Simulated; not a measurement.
Rutile GeO2 was calculated with LDA (plane waves, PAW).

Settings: plane-wave cutoff 520 eV, 8×8×12 k mesh (along the axes of the cell as run), Fermi–Dirac smearing 0.01 eV, scalar-relativistic PAW data made under PBE.

Shape and atoms are relaxed at each volume.

The direct gap at Γ against volume; x = 100 ln(V/9.156 Å³). One gap is withheld.

```tsv
V (Å³/atom)	x	gap (eV)
8.790	-4.08	?
8.973	-2.02	2.171
9.156	0.00	1.910
9.339	1.98	1.672
9.522	3.92	1.458
```

Question: Fit a straight line to the rows shown, give the volume deformation potential and predict the withheld gap.

Answer: Means of the 4 rows: x̄ = 0.970, ȳ = 1.8027 eV. Σ(x − x̄)(y − ȳ) = -2.3542 and Σ(x − x̄)² = 19.604, so the slope is -0.1201 eV per unit of x, and dE_g/d ln V = -12.0 eV. At x = -4.08: 1.8027 + (-0.1201) × (-4.08 − (0.970)) = 2.409 eV. The run gives 2.454 eV, 0.045 eV above the line, as the curve bends the same way over all rows.

Measured, for comparison: band gap 4.68 eV (temperature not stated, no zero-point or thermal correction, direct (forbidden), UV absorption; as tabulated in Mengle et al. (2019), arXiv:1905.10301).

Spin–orbit coupling is not included.
